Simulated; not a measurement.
### Question
KBr (rock salt, Fm-3m) is relaxed with PBE (plane waves, PAW). What lattice parameters of the conventional cell result?

### Answer
a = 6.706 Å.

### Question
Is it a metal or does it have a gap at this level?

### Answer
A gap of 4.31 eV, direct.

Measured, for comparison: gap (eV) 7.40 [temperature not stated; as given in arXiv:cond-mat/9809176] against 4.31; a (Å) 6.541 [0 K or low temperature; as given in Klaus Doll, Hermann Stoll, Physical review. B, Condensed matter (1998), arXiv:cond-mat/9801031] against 6.706. The calculation is for a static lattice.

The PBE relaxation kept the symmetry of its start; phonons on a q-mesh show no instability. Scalar-relativistic: spin–orbit coupling is off unless named, which matters more the heavier the elements.

Potentials: the later of the program's two PAW sets.
